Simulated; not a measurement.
In DFT-r²SCAN with PAW potentials, Cu3Au in the Cu3Au type structure (Pm-3m) relaxes to a = 3.734 Å. Cu has 12 nearest neighbours from 2.64 Å (cuboctahedral); Au has 12 nearest neighbours from 2.64 Å (cuboctahedral). Against the elements it lies at -42 meV/atom, with no fitted shifts.

Electronic character: metallic (no gap).

Measured, for comparison: a (Å) 3.750 [temperature not stated; as given in Niraj K. Nepal, Santosh Adhikari, Jefferson E. Bates et al., Physical review. B. (2019), arXiv:1905.09348] against 3.734; ΔH_f (eV/atom) -0.07 [room temperature; 320 K; as given in Niraj K. Nepal, Santosh Adhikari, Jefferson E. Bates et al., Physical review. B. (2019), arXiv:1905.09348] against -0.04. The calculation is for a static lattice.

The cell was relaxed with r²SCAN under the symmetry of its start. The run is not spin-polarised. The references are the lowest solids computed at this level, not always the standard phases. Spin–orbit coupling is left out wherever it is not named.

Potentials: the later of the program's two PAW sets.
